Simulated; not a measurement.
Bi2Te3 in space group R-3m (No. 166; Bi on 6c, Te on 6c, Te on 3a), PBE+D3(BJ) in a plane-wave PAW code, all energies at zero smearing, with the estimated change up to a 700 eV cutoff added, with one set of potentials and settings (totals compare only within such a set). Cell of 5 atoms (2 Bi, 3 Te): -45736.355 eV.

| element | reference phase | E (eV/atom) |
|---|---|---|
| Bi | R-3m, 2 atoms in the cell | -12397.0013 |
| Te | P3_221, 3 atoms in the cell | -6980.3969 |

Formation energy per atom, worked out: (-45736.355 − 2×(-12397.0013) − 3×(-6980.3969))/5 = -0.232 eV/atom (-22 kJ per mol of atoms), at 0 K, without zero-point energy or fitted corrections.

Measured, for comparison: ΔH_f (eV/atom) -0.16 [room temperature; 298 K; as given in Amanda Wang, Ryan Kingsbury, Matthew McDermott et al., Scientific Reports (2021), doi:10.1038/s41598-021-94550-5] against -0.23. The calculation is for a static lattice.

The PBE+D3(BJ) relaxation kept the symmetry of its start; of distortions, only those at the zone centre were tested. The references are the lowest solids computed at this level, not always the standard phases. Scalar-relativistic: spin–orbit coupling is off unless named, which matters more the heavier the elements.

Potentials: the later of the program's two PAW sets.
